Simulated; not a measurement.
In plane-wave PAW PBE+D3(BJ), SnSe in the orthorhombic phase (Pnma; Sn on 4c, Se on 4c) relaxes to a = 11.513 Å, b = 4.174 Å, c = 4.372 Å. Against the elements it lies at -44 kJ/mol of atoms, with no fitted shifts.

The Kohn–Sham gap is 0.43 eV (indirect). Gap from PBE+D3(BJ) with spin–orbit coupling: 0.39 eV. The electron mass is 0.063, 0.13, 3.1 mₑ (principal values). The hole mass is 0.13, 0.24, 0.55 mₑ (principal values).

Measured, for comparison: gap (eV) 0.91 [compiled measured gap; temperature not stated; as given in Manish Kothakonda, Aaron D. Kaplan, Eric B. Isaacs et al., ACS Materials Au (2022), arXiv:2208.02841] against 0.43 (0.39 with spin–orbit coupling). The calculation is for a static lattice.

Symmetry was held in the PBE+D3(BJ) relaxation. The references are the lowest solids computed at this level, not always the standard phases. Spin–orbit coupling is left out wherever it is not named.

Potentials: the later of the program's two PAW sets.
